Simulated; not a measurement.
A calculation on corundum (α-Al2O3) returned lattice constant a 4.730 Å, lattice parameter c 12.891 Å, equilibrium volume per atom 8.32 Å³/atom, bulk modulus 257 GPa, cohesive energy 7.31 eV/atom.

For reference: lattice constant a 4.759 Å (measured, temperature not stated, no zero-point or thermal correction; as tabulated in Lallet et al. (2009), arXiv:0801.3594); lattice parameter c 12.991 Å (measured, temperature not stated, no zero-point or thermal correction; as tabulated in Lallet et al. (2009), arXiv:0801.3594); equilibrium volume per atom 8.49 Å³/atom (measured, 300 K, copied from a table, unchecked, no zero-point or thermal correction; as tabulated in BurnMan's mineral tables); bulk modulus 254 GPa (measured, 298 K, copied from a table, unchecked, not corrected to a static lattice, with K' = 4.34, our sources range from 239 to 254; as tabulated in BurnMan's mineral tables); cohesive energy 6.43 ± 0.03 eV/atom (worked out here from tabulated enthalpies at 298 K, brought to a static lattice with a Debye model, atoms in their spin–orbit ground levels; inputs from the CRC Handbook).

Which level of theory produced these numbers?
A. LDA
B. r²SCAN-D4
C. PBEsol-D3(BJ)
D. PBE-D4

A, LDA

The others give: r²SCAN-D4 4.748 Å, 12.963 Å, 8.44 Å³/atom, 260 GPa, 6.55 eV/atom; PBEsol-D3(BJ) 4.751 Å, 12.944 Å, 8.43 Å³/atom, 249 GPa, 6.85 eV/atom; PBE-D4 4.778 Å, 13.032 Å, 8.59 Å³/atom, 240 GPa, 6.49 eV/atom.

Unless a cell is named, each level is at its own relaxed cell (LDA 8.32, PBE-D4 8.59, PBEsol-D3(BJ) 8.43, r²SCAN-D4 8.44 Å³/atom).

The program's density-functional and Hartree–Fock values are scalar-relativistic unless marked +SOC, with PAW data made under PBE.
